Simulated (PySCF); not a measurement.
**cyclopropenone (C3H2O): geometry, NMR shifts, spin-spin couplings, electronic excitations and core binding energies**

Aim: predict the NMR shifts, spin-spin couplings, electronic excitations and core binding energies of cyclopropenone (C3H2O) (`O=c1cc1`).

Programs: PySCF 2.14.0, with density-fitted response routines of our own. Each step states its level of theory. These are calculated values for one molecule in the gas phase, unless marked as measured. Atoms count from 0, in the outputs and in this text.

**Experimental background.**

NIST CCCBDB Release 22 (SRD 101), experimental dipoles reports, for the gas: dipole moment 4.39 D.

Loos, Lipparini, Boggio-Pasqua, Scemama, Jacquemin (2019), arXiv:1912.04173, literature columns reports, for the gas: excitation to 1B 1(n->pi*) 4.13 eV; excitation to 1B 2(n->3s) 6.22 eV; excitation to 1B 2(n->3p) 6.88 eV.

The runs below are set against these values where they give the same quantity.

## 1. Starting geometry

6 atoms, charge 0, multiplicity 1; geometry from: MMFF94s. The atoms were then displaced at random by about 0.03 Å, so the start is not that level's minimum.

Bonds of the start (Å): O0–C1 1.26, C1–C2 1.45, C2–C3 1.37, C3–C1 1.33, C2–H4 1.03, C3–H5 1.11.

## 2. Geometry optimisation at PBE0-D3(BJ)/def2-SVP

The job: settings as JSON, then the geometry in Å.

```
{"job": {"xc": "PBE0", "basis": "def2-SVP", "d3": "d3bj", "grid": 1, "shake": 0.03, "kind": "geom"}, "charge": 0, "multiplicity": 1}
O      2.032190    -0.347150     0.082470
C      0.798350    -0.125480     0.022460
C     -0.567670    -0.605100    -0.057270
C     -0.228650     0.719560    -0.008910
H     -1.193380    -1.422630    -0.104910
H     -0.777710     1.684770    -0.003110
```

Run with:

```bash
$ OMP_NUM_THREADS=1 python probes_run.py task.json out
```

The driver reads the jobs from task.json and runs them one after another.

Log:

```text
step   0  E = -190.27223530  max force = 0.132204
step   1  E = -190.28427122  max force = 0.039969
step   2  E = -190.28944235  max force = 0.020830
step   3  E = -190.29089042  max force = 0.004542
step   4  E = -190.29092531  max force = 0.001616
step   5  E = -190.29093876  max force = 0.000362
optimisation converged
```

Run time: 6.4 s. Hardware: 1 thread of Arm Neoverse V1, shared host; peak memory 0.28 GiB.

Step by step:

```csv
step,energy from step 0 (eV),largest force component (eV/Å)
0,0.0000,6.7982
1,-0.3275,2.0553
2,-0.4682,1.0711
3,-0.5076,0.2336
4,-0.5086,0.0831
5,-0.5089,0.0186
```

Distances of close pairs at the start and the end, largest changes first:

```csv
bond,before (Å),after (Å),change (Å)
C1–C3,1.330,1.432,+0.102
C2–H4,1.031,1.092,+0.062
O0–C1,1.255,1.197,-0.058
C2–C3,1.368,1.346,-0.023
C3–H5,1.110,1.093,-0.018
C1–C2,1.450,1.432,-0.018
```

The next job starts from the end point, and lists it.

```csv
at the end point,value
point group (found at 0.08 Å tolerance),C2v
"rotational constants (GHz, main isotopes)","32.083, 7.844, 6.303"
dipole moment (D),3.96
```

## 3. Shielding tensors: PBE0/pcSseg-1

The job: settings as JSON, then the geometry in Å.

```
{"job": {"kind": "nmr", "xc": "PBE0", "basis": "pcSseg-1"}, "charge": 0, "multiplicity": 1}
O      2.061427    -0.102300     0.073417
C      0.866300    -0.051998     0.023698
C     -0.423747    -0.670324    -0.045247
C     -0.368020     0.673748    -0.012368
H     -1.098689    -1.528068    -0.092992
H     -0.974142     1.582912    -0.015774
```

With the program's defaults for keys left out, this is: GIAO PBE0/pcSseg-1 NMR shielding, non-relativistic, gas phase.

Log:

```text
coarse grid: 5584 points
cycle   1  E = -190.2583484228  dE =  8.525e-01  |g| = 7.461e-01  |ddm| = 2.332e+00
cycle   2  E = -189.8032666766  dE =  4.551e-01  |g| = 1.683e+00  |ddm| = 2.937e+00
cycle   3  E = -190.3707375380  dE = -5.675e-01  |g| = 9.809e-02  |ddm| = 2.164e+00
cycle   4  E = -190.3727409770  dE = -2.003e-03  |g| = 4.228e-02  |ddm| = 1.346e-01
cycle   5  E = -190.3731811593  dE = -4.402e-04  |g| = 3.733e-03  |ddm| = 3.614e-02
cycle   6  E = -190.3731837943  dE = -2.635e-06  |g| = 8.637e-04  |ddm| = 5.110e-03
final grid: 55576 points
cycle   7  E = -190.4082667716  dE =  8.332e-06  |g| = 1.172e-02  |ddm| = 1.599e-02
cycle   8  E = -190.4081864280  dE =  8.034e-05  |g| = 2.379e-02  |ddm| = 3.171e-02
cycle   9  E = -190.4082925220  dE = -1.061e-04  |g| = 8.441e-04  |ddm| = 2.273e-02
cycle  10  E = -190.4082926875  dE = -1.655e-07  |g| = 1.171e-04  |ddm| = 9.362e-04
cycle  11  E = -190.4082926896  dE = -2.133e-09  |g| = 5.154e-05  |ddm| = 1.111e-04
cycle  12  E = -190.4082926902  dE = -6.226e-10  |g| = 1.172e-05  |ddm| = 5.234e-05
converged SCF energy = -190.4082926902

GIAO shielding tensors (ppm)
atom      isotropic    diamagn.    paramagn.     s11        s22        s33       span
  0 O        8.418     397.464    -389.045   -243.556   -182.427    451.237    694.793
  1 C       36.110     245.312    -209.202    -86.584     64.283    130.631    217.215
  2 C       14.803     255.099    -240.296    -88.400    -60.494    193.304    281.704
  3 C       14.842     254.922    -240.081    -88.437    -60.312    193.274    281.711
  4 H       22.058      30.208      -8.151     19.140     22.483     24.551      5.411
  5 H       22.062      30.181      -8.120     19.191     22.453     24.541      5.350
```

Wall time 2.9 s (1 thread of Arm Neoverse V1, shared host); peak memory 0.35 GiB.

Shifts follow as δ = σ(reference) − σ, with reference shieldings (ppm) from runs at the same level and on the same kind of geometry: ¹H TMS 31.27, ¹³C TMS 184.4, ¹⁷O H2O 334.6. The references are single molecules in the gas phase, so shifts against H2O, NH3, PH3, H3PO4 or CFCl3 are not on the usual liquid scales and can be off by tens of ppm. Atoms listed in one row are averaged.

```csv
atoms,σ (ppm),δ (ppm),δ scaled to CDCl3
"C2, C3",14.8,169.6,164.2
C1,36.1,148.3,143.5
"H4, H5",22.06,9.21,8.94
O0,8.4,326.1,–
```

The scaled column applies a straight-line fit of computed shieldings to shifts measured in CDCl3 (root-mean-square error 0.21 ppm for H, 2.0 ppm for C).

The run also stored atomic charges by several schemes (e):

```csv
atoms,Mulliken,IAO,Hirshfeld,ESP fit
O0,-0.37,-0.44,-0.28,-0.48
C1,0.34,0.39,0.12,0.44
"C2, C3",-0.10,-0.15,-0.01,-0.16
```

Mayer bond orders: O0–C1 2.03, C1–C2 0.98, C2–C3 1.43, C3–C1 0.98.

Ring of atoms C1, C2, C3: NICS(0) -16.9, NICS(1) -9.6, NICS(1)zz -13.7 ppm (means of both faces).

In rings of three or four atoms NICS is ruled by the nearby σ bonds, so it says little on aromaticity.

## 4. Spin-spin couplings: B3LYP/pcJ-1

The job, as its differences from that of step 3:

```diff
@@ -1,2 +1,2 @@
-{"job": {"kind": "nmr", "xc": "PBE0", "basis": "pcSseg-1"}, "charge": 0, "multiplicity": 1}
+{"job": {"kind": "j", "xc": "B3LYP", "basis": "pcJ-1"}, "charge": 0, "multiplicity": 1}
 O      2.061427    -0.102300     0.073417
```

Method: B3LYP/pcJ-1 indirect spin-spin coupling, non-relativistic, gas phase.

Log:

```text
coarse grid: 5584 points
cycle   1  E = -190.4797681087  dE =  8.198e-01  |g| = 8.070e-01  |ddm| = 2.241e+00
cycle   2  E = -189.8566845447  dE =  6.231e-01  |g| = 1.933e+00  |ddm| = 2.988e+00
cycle   3  E = -190.6033543683  dE = -7.467e-01  |g| = 1.328e-01  |ddm| = 2.312e+00
cycle   4  E = -190.6068871705  dE = -3.533e-03  |g| = 6.053e-02  |ddm| = 1.829e-01
cycle   5  E = -190.6077703964  dE = -8.832e-04  |g| = 5.191e-03  |ddm| = 4.771e-02
cycle   6  E = -190.6077742891  dE = -3.893e-06  |g| = 2.072e-03  |ddm| = 4.347e-03
final grid: 55576 points
cycle   7  E = -190.6508637027  dE = -7.324e-05  |g| = 7.952e-03  |ddm| = 1.224e-02
cycle   8  E = -190.6508240041  dE =  3.970e-05  |g| = 1.629e-02  |ddm| = 1.969e-02
cycle   9  E = -190.6508753261  dE = -5.132e-05  |g| = 1.453e-03  |ddm| = 1.491e-02
cycle  10  E = -190.6508756719  dE = -3.458e-07  |g| = 4.366e-04  |ddm| = 1.185e-03
cycle  11  E = -190.6508757123  dE = -4.038e-08  |g| = 1.249e-04  |ddm| = 3.973e-04
cycle  12  E = -190.6508757160  dE = -3.726e-09  |g| = 2.277e-05  |ddm| = 1.184e-04
cycle  13  E = -190.6508757161  dE = -9.601e-11  |g| = 1.152e-05  |ddm| = 2.829e-05
converged SCF energy = -190.6508757161

Indirect spin-spin couplings (Hz)
  i      j    bonds     total        FC       PSO       DSO        SD
  0 O    1 C    1     35.021    24.737    12.024    -0.074    -1.666
  0 O    2 C    2      0.705    -0.511     1.454     0.091    -0.330
  0 O    3 C    2      0.668    -0.538     1.446     0.091    -0.332
  0 O    4 H    3     -0.248    -0.191    -0.226     0.300    -0.131
  0 O    5 H    3     -0.262    -0.201    -0.229     0.301    -0.132
  1 C    2 C    1     30.656    33.681    -2.671     0.207    -0.562
  1 C    3 C    1     30.700    33.715    -2.661     0.207    -0.561
  1 C    4 H    2      0.539     0.292     0.648    -0.636     0.234
  1 C    5 H    2      0.540     0.290     0.653    -0.638     0.234
  2 C    3 C    1     24.481    34.585   -11.262     0.118     1.040
  2 C    4 H    1    217.500   217.975    -1.717     0.660     0.583
  2 C    5 H    2     -7.490    -6.039    -0.722    -0.819     0.090
  3 C    4 H    2     -7.495    -6.048    -0.716    -0.822     0.091
  3 C    5 H    1    217.250   217.721    -1.712     0.660     0.582
  4 H    5 H    3      4.700     5.204     1.961    -2.273    -0.192
```

Wall time 6.3 s (1 thread of Arm Neoverse V1, shared host); peak memory 0.44 GiB.

A choice of the couplings up to four bonds, sorted by the number of bonds, with means over like pairs; isotopes 13C, 1H, 17O:

```csv
pair,bonds,J (Hz),Fermi contact (Hz),dihedral (°)
C2–H4,1,217.4,217.8,–
O0–C1,1,35.0,24.7,–
C1–C2,1,30.7,33.7,–
C2–C3,1,24.5,34.6,–
C2–H5,2,-7.5,-6.0,–
H4–H5,3,4.7,5.2,0
```

Quadrupole couplings from the field gradients of the same density:

```csv
atom,isotope,eQq/h (MHz),η
O0,17O,9.148,0.10
```

Joined with the shifts from before (PBE0/pcSseg-1, unscaled), the couplings predict the line list below for 400 MHz.

¹H NMR δ 9.21 (s, 2H).

## 5. TDDFT and polarisability: B3LYP/def2-SVPD

The job, as its differences from that of step 4:

```diff
@@ -1,2 +1,2 @@
-{"job": {"kind": "j", "xc": "B3LYP", "basis": "pcJ-1"}, "charge": 0, "multiplicity": 1}
+{"job": {"kind": "uv", "xc": "B3LYP", "basis": "def2-SVPD", "ip": true}, "charge": 0, "multiplicity": 1}
 O      2.061427    -0.102300     0.073417
```

Level: TDDFT B3LYP/def2-SVPD, vertical, gas phase, core orbitals frozen in the response.

Log:

```text
coarse grid: 5584 points
cycle   1  E = -190.3504613391  dE =  8.087e-01  |g| = 7.605e-01  |ddm| = 3.751e+00
cycle   2  E = -189.7271689895  dE =  6.233e-01  |g| = 1.885e+00  |ddm| = 2.605e+00
cycle   3  E = -190.4707446638  dE = -7.436e-01  |g| = 1.047e-01  |ddm| = 2.062e+00
cycle   4  E = -190.4729315517  dE = -2.187e-03  |g| = 5.438e-02  |ddm| = 2.055e-01
cycle   5  E = -190.4737061284  dE = -7.746e-04  |g| = 5.015e-03  |ddm| = 7.607e-02
cycle   6  E = -190.4737092618  dE = -3.133e-06  |g| = 2.890e-03  |ddm| = 1.074e-02
final grid: 55576 points
cycle   7  E = -190.5160657110  dE = -3.217e-06  |g| = 7.553e-03  |ddm| = 5.046e-02
cycle   8  E = -190.5160254744  dE =  4.024e-05  |g| = 1.572e-02  |ddm| = 2.169e-02
cycle   9  E = -190.5160781263  dE = -5.265e-05  |g| = 1.548e-03  |ddm| = 1.416e-02
cycle  10  E = -190.5160786102  dE = -4.839e-07  |g| = 1.114e-04  |ddm| = 1.716e-03
cycle  11  E = -190.5160786133  dE = -3.098e-09  |g| = 4.756e-05  |ddm| = 1.969e-04
cycle  12  E = -190.5160786138  dE = -5.128e-10  |g| = 1.721e-05  |ddm| = 6.952e-05
converged SCF energy = -190.5160786138

Static polarisability (au): isotropic 35.179, principal 23.184 36.857 45.494

Singlet excitations
state   eV       nm        f      main configurations
  1   4.0511    306.1   0.00021   H->L 0.99
  2   5.5592    223.0   0.00000   H->L+2 0.99
  3   6.3109    196.5   0.00291   H-1->L 0.61, H->L+1 0.36
  4   6.5600    189.0   0.05619   H->L+1 0.58, H-1->L 0.31, H->L+4 0.09
  5   6.9607    178.1   0.02352   H->L+4 0.91
  6   7.0815    175.1   0.00858   H->L+3 0.98
  7   7.6193    162.7   0.00000   H-2->L 0.97
  8   8.1004    153.1   0.01146   H-1->L+1 0.99
  9   8.3253    148.9   0.03139   H-1->L+2 0.56, H->L+5 0.31
 10   8.6019    144.1   0.00023   H-1->L+4 0.98

Triplet excitations (Tamm-Dancoff, eV): 3.6552 4.7229 5.1578 6.3517
Vertical ionisation energy (delta-SCF) = 9.6527 eV
Vertical electron affinity (delta-SCF) = -0.8811 eV
```

Run time: 10 s. Hardware: 1 thread of Arm Neoverse V1, shared host; peak memory 0.44 GiB.

Frontier orbitals and where they lie:

```csv
orbital,eV,atoms
HOMO−3,-11.88,"C1 34 %, O0 30 %, C3 14 %"
HOMO−2,-10.93,"C3 29 %, C2 29 %, O0 25 %"
HOMO−1,-8.59,"O0 44 %, C2 19 %, C3 19 %"
HOMO,-6.89,"O0 55 %, C1 15 %, C3 12 %"
LUMO,-1.55,"C3 40 %, C2 40 %, C1 8 %"
LUMO+1,0.45,"C2 28 %, C3 28 %, H5 20 %"
LUMO+2,0.51,"C1 37 %, O0 30 %, C2 13 %"
```

With each of the 10 states as a Gaussian band of 0.4 eV half-width at 1/e, the curve within the window shown has maxima at 186 nm (ε 2,800), 150 nm (ε 1,600) L/(mol cm). Beyond the last state computed it falls off for lack of states. The curve at chosen wavelengths:

```csv
nm,ε (L/mol/cm)
139,173
148,1570
157,731
165,345
174,1504
183,2718
192,2421
200,1103
209,230
218,28
227,2
235,0
244,0
253,0
262,0
270,1
279,3
288,6
297,8
305,8
314,8
323,6
332,4
340,3
349,2
358,1
```

Ground-state properties from the same run:

```csv
property,computed,measured
dipole moment (D),4.33,4.39
polarisability (Å³),5.21,–
HOMO–LUMO gap (eV),5.34,–
−ε(HOMO) (eV),6.89,–
```

Measured: gas; NIST CCCBDB Release 22 (SRD 101), experimental dipoles.

Measured excitation energies, for comparison:

```csv
state,eV,kind
1B_1(n->pi*),4.13,band maximum or as reported
1B_2(n->3s),6.22,band maximum or as reported
1B_2(n->3p),6.88,band maximum or as reported
```

Sources: gas; Loos, Lipparini, Boggio-Pasqua, Scemama, Jacquemin (2019), arXiv:1912.04173, literature columns.

## 6. Nuclear shieldings: HF/pcSseg-2

The job, as its differences from that of step 5:

```diff
@@ -1,2 +1,2 @@
-{"job": {"kind": "uv", "xc": "B3LYP", "basis": "def2-SVPD", "ip": true}, "charge": 0, "multiplicity": 1}
+{"job": {"kind": "nmr", "xc": "HF", "basis": "pcSseg-2", "pop": false}, "charge": 0, "multiplicity": 1}
 O      2.061427    -0.102300     0.073417
```

Level: GIAO HF/pcSseg-2 NMR shielding, non-relativistic, gas phase.

Log:

```text
final grid: 55576 points
cycle   1  E = -189.4662892613  dE =  1.183e+00  |g| = 7.374e-01  |ddm| = 2.045e+00
cycle   2  E = -189.5300129989  dE = -6.372e-02  |g| = 6.111e-01  |ddm| = 9.781e-01
cycle   3  E = -189.5980973348  dE = -6.808e-02  |g| = 6.544e-02  |ddm| = 4.977e-01
cycle   4  E = -189.5997028851  dE = -1.606e-03  |g| = 1.577e-02  |ddm| = 1.143e-01
cycle   5  E = -189.5998395629  dE = -1.367e-04  |g| = 5.639e-03  |ddm| = 4.013e-02
cycle   6  E = -189.5998660971  dE = -2.653e-05  |g| = 2.672e-03  |ddm| = 1.874e-02
cycle   7  E = -189.5998723313  dE = -6.234e-06  |g| = 9.001e-04  |ddm| = 1.406e-02
cycle   8  E = -189.5998729299  dE = -5.986e-07  |g| = 2.287e-04  |ddm| = 3.638e-03
cycle   9  E = -189.5998729537  dE = -2.379e-08  |g| = 6.128e-05  |ddm| = 4.502e-04
cycle  10  E = -189.5998729557  dE = -1.945e-09  |g| = 1.320e-05  |ddm| = 1.792e-04
cycle  11  E = -189.5998729558  dE = -1.087e-10  |g| = 2.847e-06  |ddm| = 4.502e-05
converged SCF energy = -189.5998729558

GIAO shielding tensors (ppm)
atom      isotropic    diamagn.    paramagn.     s11        s22        s33       span
  0 O       54.974     394.861    -339.887   -161.164   -149.640    475.726    636.891
  1 C       38.744     248.598    -209.854    -99.545     65.865    149.912    249.457
  2 C       30.771     258.184    -227.412    -81.951    -28.018    202.284    284.235
  3 C       30.826     258.151    -227.325    -81.994    -27.791    202.264    284.259
  4 H       22.975      29.977      -7.002     21.536     23.374     24.016      2.480
  5 H       22.978      29.989      -7.011     21.564     23.363     24.007      2.443
```

It took 3.3 s on 1 thread of Arm Neoverse V1, shared host; peak memory 0.64 GiB.

This run: δ C2 160.7, C1 152.7, O0 271.4, H4 8.71 ppm (means over like atoms).

## 7. X-ray photoelectron lines: SCAN, X2C

The job, as its differences from that of step 6:

```diff
@@ -1,2 +1,2 @@
-{"job": {"kind": "nmr", "xc": "HF", "basis": "pcSseg-2", "pop": false}, "charge": 0, "multiplicity": 1}
+{"job": {"kind": "xps"}, "charge": 0, "multiplicity": 1}
 O      2.061427    -0.102300     0.073417
```

With the program's defaults for keys left out, this is: delta-SCF UKS SCAN, pcX-2 on the ionised atom, pcseg-1 elsewhere, spin-free X2C.

Log:

```text
ground state, core basis on atom 0 (O), 97 functions
  cycle   1  E = -190.52777954  |g| = 8.35e-01
  cycle   2  E = -187.79017745  |g| = 2.88e+00
  cycle   3  E = -190.59643295  |g| = 4.74e-01
  cycle   4  E = -190.65521136  |g| = 1.66e-01
  cycle   5  E = -190.65974218  |g| = 7.56e-02
  cycle   6  E = -190.66112965  |g| = 1.57e-02
  cycle   7  E = -190.66119145  |g| = 3.05e-03
  cycle   8  E = -190.66119278  |g| = 7.11e-04
  cycle   9  E = -190.66119389  |g| = 4.82e-04
  E(ground) = -190.66683170 Eh
hole in O 1s of atom 0
  cycle   1  E = -170.07497425  |g| = 2.22e+00
  cycle   2  E = -169.34343861  |g| = 2.32e+00
  cycle   3  E = -170.71100684  |g| = 6.24e-01
  cycle   4  E = -170.78961313  |g| = 4.58e-01
  cycle   5  E = -170.89764883  |g| = 8.16e-02
  cycle   6  E = -170.90003209  |g| = 2.54e-02
  cycle   7  E = -170.90034218  |g| = 3.21e-03
  cycle   8  E = -170.90034836  |g| = 9.46e-04
  cycle   9  E = -170.90034877  |g| = 5.74e-04
  cycle  10  E = -170.90034792  |g| = 4.15e-04
  E(ion) = -170.90729980 Eh   <S^2> = 0.7640   hole on atom = 1.000   binding energy = 537.684 eV
ground state, core basis on atom 1 (C), 97 functions
  cycle   1  E = -190.63778795  |g| = 8.97e-02
  cycle   2  E = -190.63297043  |g| = 1.71e-01
  cycle   3  E = -190.63857089  |g| = 2.60e-02
  cycle   4  E = -190.63870728  |g| = 3.03e-03
  cycle   5  E = -190.63871125  |g| = 8.26e-04
  cycle   6  E = -190.63871039  |g| = 1.50e-04
  E(ground) = -190.64735356 Eh
hole in C 1s of atom 1
  cycle   1  E = -179.28582560  |g| = 1.51e+00
  cycle   2  E = -178.31022365  |g| = 2.07e+00
  cycle   3  E = -179.74526177  |g| = 4.60e-01
  cycle   4  E = -179.82315517  |g| = 1.45e-01
  cycle   5  E = -179.83082437  |g| = 3.75e-02
  cycle   6  E = -179.83064786  |g| = 4.37e-02
  cycle   7  E = -179.83149232  |g| = 9.20e-03
  cycle   8  E = -179.83155065  |g| = 2.15e-03
  cycle   9  E = -179.83155985  |g| = 1.19e-03
  cycle  10  E = -179.83156257  |g| = 5.65e-04
  cycle  11  E = -179.83156247  |g| = 4.84e-04
  E(ion) = -179.83853769 Eh   <S^2> = 0.7812   hole on atom = 1.000   binding energy = 294.123 eV
ground state, core basis on atom 2 (C), 97 functions
  cycle   1  E = -190.63354698  |g| = 6.01e-02
  cycle   2  E = -190.63328123  |g| = 4.22e-02
  cycle   3  E = -190.63327360  |g| = 4.22e-02
  cycle   4  E = -190.63364881  |g| = 9.22e-03
  cycle   5  E = -190.63366975  |g| = 1.63e-03
  cycle   6  E = -190.63367002  |g| = 5.93e-04
  cycle   7  E = -190.63367033  |g| = 1.20e-04
  E(ground) = -190.64296034 Eh
hole in C 1s of atom 2
  cycle   1  E = -179.32696313  |g| = 1.51e+00
  cycle   2  E = -177.49907303  |g| = 2.44e+00
  cycle   3  E = -179.53465155  |g| = 9.18e-01
  cycle   4  E = -179.79362515  |g| = 5.07e-01
  cycle   5  E = -179.87126203  |g| = 2.20e-01
  cycle   6  E = -179.89279974  |g| = 3.99e-02
  cycle   7  E = -179.89358124  |g| = 1.42e-02
  cycle   8  E = -179.89371087  |g| = 7.39e-03
  cycle   9  E = -179.89376932  |g| = 3.53e-03
  cycle  10  E = -179.89381320  |g| = 1.97e-03
  cycle  11  E = -179.89382875  |g| = 7.93e-04
  cycle  12  E = -179.89383014  |g| = 3.62e-04
  E(ion) = -179.90172930 Eh   <S^2> = 0.8204   hole on atom = 1.000   binding energy = 292.284 eV
```

Run time: 8.4 s. Hardware: 1 thread of Arm Neoverse V1, shared host; peak memory 0.46 GiB.

The holes in one table. −ε is the ground-state orbital energy:

```csv
hole,stands for,ΔSCF (eV),−ε (eV),⟨S²⟩
O1s on O0,O0,537.68,516.2,0.764
C1s on C1,C1,294.12,276.6,0.781
C1s on C2,"C2, C3",292.28,275.3,0.820
```

Each hole run stands for the others of its class of like atoms.

## 8. Comparing the runs: NMR shifts

Shifts (ppm), means over like atoms, with basis size and wall time:

```csv
run,C2,C1,H4,O0,functions,time
PBE0/pcSseg-1,169.6,148.3,9.21,326.1,78,2.9 s
HF/pcSseg-2,160.7,152.7,8.71,271.4,172,3.3 s
```

## 9. Outcome

| quantity | value |
| --- | --- |
| point group | C2v |
| rotational constants (main isotopes) | 32.08, 7.84, 6.30 GHz |
| ¹³C shifts against TMS (PBE0/pcSseg-1, means over atoms taken as alike) | 169.6, 148.3 ppm |
| ¹H shifts against TMS (PBE0/pcSseg-1, means over atoms taken as alike) | 9.21 ppm |
| ¹⁷O shifts against H2O (PBE0/pcSseg-1) | 326.1 ppm |
| largest coupling of the table (B3LYP/pcJ-1) | ¹J(C,H) C2–H4, 217.4 Hz |
| lowest singlet (B3LYP/def2-SVPD) | 4.05 eV (306 nm), f = 0.000 |
| brightest single state of those computed | state 4, 6.56 eV, f = 0.056 |
| lowest triplet | 3.66 eV |
| vertical ionisation energy (ΔSCF) | 9.65 eV |
| vertical electron affinity (ΔSCF) | -0.88 eV (unbound: the value hangs on the basis) |
| C1s binding energies, SCAN/pcX-2 | C1 294.12, C2 292.28 eV |
| O1s binding energies, SCAN/pcX-2 | O0 537.68 eV |
| range of the shift of O0 | 271.4 to 326.1 ppm |

**Reading.** The start was shaken at random, so part of the energy gained undoes that. Over 5 steps the energy fell by 0.509 eV; of the close pairs, C1–C3 changed most, 1.330 to 1.432 Å. At PBE0/pcSseg-1: The widest tensor belongs to O0: span 695 ppm, with a paramagnetic part of -389 ppm. Of the pairs tabulated at B3LYP/pcJ-1, C2–H4 (mean over like pairs) couples most strongly (217.4 Hz; Fermi contact 217.8 Hz). The lowest computed singlet (4.05 eV, vertical) stands against 4.13 eV for the lowest singlet in the measured list; the two are paired by order alone, not by symmetry. The lowest singlet, at 4.05 eV, is HOMO→LUMO 0.99 and is dark; of the 10 states computed, the strongest absorption comes from state 4 at 6.56 eV. The lowest triplet lies 0.40 eV below the lowest singlet (triplets in Tamm-Dancoff, singlets in full TDDFT). The orbital energy would give 6.89 eV for ionisation, ΔSCF gives 9.65 eV. The dipole moment, 4.33 D, compares with 4.39 D measured. C1 binds its C1s electron 1.84 eV more tightly than C2. Across the 2 runs the shift of O0 moves most, between 271.4 (HF/pcSseg-2) and 326.1 ppm (PBE0/pcSseg-1).
